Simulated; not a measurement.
We consider hcp Cd, described by r²SCAN (plane waves, PAW).

Run with plane-wave cutoff 600 eV, 24×24×12 k mesh (along the axes of the cell as run), Fermi–Dirac smearing of a width set by the program, scalar-relativistic PAW data made under PBE.

Computed at the level's own relaxed cell.

Task: Give the computed elastic constant C12, elastic constant C11, Voigt–Reuss–Hill shear modulus (Hill average), elastic constant C13, elastic constant C33, elastic constant C44 and elastic constant C66.

Result: 
elastic constant C12: 41.3 GPa
elastic constant C11: 128 GPa
Voigt–Reuss–Hill shear modulus (Hill average): 24.7 GPa
elastic constant C13: 32.8 GPa
elastic constant C33: 41.6 GPa
elastic constant C44: 16.6 GPa
elastic constant C66: 43.6 GPa

Measured, for comparison: elastic constant C12 39.5 GPa, elastic constant C11 114 GPa, elastic constant C13 39.9 GPa, elastic constant C33 50.9 GPa, elastic constant C44 19.9 GPa (temperature not stated, not corrected to a static lattice; as tabulated in Blaschke (2019), arXiv:1902.02451). Computed (rounded) less measured: elastic constant C12 +5 %, elastic constant C11 +12 %, elastic constant C13 -18 %, elastic constant C33 -18 %, elastic constant C44 -17 %. A static lattice is as a rule a little smaller and stiffer than an uncorrected measurement, which can account for part of the excess in C11 and C12, but not for C13, C33 and C44, which come out softer than measured.

Elastic constants are with the ions relaxed.

It cost about 60 core-minutes (a rough figure) of CPU time.
